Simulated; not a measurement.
## Phonon frequencies of one halide, zinc-blende CuI, at X and L

Method: PBE0 (plane waves, PAW). References are measured values; the calculation is harmonic.

Values in cm⁻¹.

| solid | reference | PBE0 | error (%) |
|---|---|---|---|
| zinc-blende CuI (X LO) | 144 | 122 | -15.3 |
| zinc-blende CuI (L TA) | 45 | 36 | -20 |
| zinc-blende CuI (X TO) | 141 | 133 | -5.7 |
| zinc-blende CuI (L LA) | 103 | 104 | +1.0 |
| zinc-blende CuI (L LO) | 145 | 135 | -6.9 |
| zinc-blende CuI (X LA) | 124 | 120 | -3.2 |
| zinc-blende CuI (X TA) | 49 | 49 | 0.0 |
| zinc-blende CuI (L TO) | 135 | 128 | -5.2 |

Over these 8 modes of one solid the mean error is -6.9 %, the mean absolute error 7.2 % (median 5.4 %), and the worst case zinc-blende CuI (L TA) at -20 %; the value is too low in 6 of 8 cases.

The measured frequencies hold anharmonic shifts from zero-point and thermal motion, which the harmonic calculation leaves out.

Spin–orbit coupling is left out, also for the solids with elements from indium on (zinc-blende CuI); its size isn't shown.

Differences are worked out from the printed values.

Each level is taken at its own relaxed cell. The program's density-functional and Hartree–Fock values are scalar-relativistic unless marked +SOC, with PAW data made under PBE.

The program's runs of these crystals have no spin polarisation.

Of the class's solids with a reference value and a result at some level, none was set aside. Solids without a released value at any level aren't counted. Layered and molecular crystals are counted apart.

References as tabulated in arXiv:2305.18931.
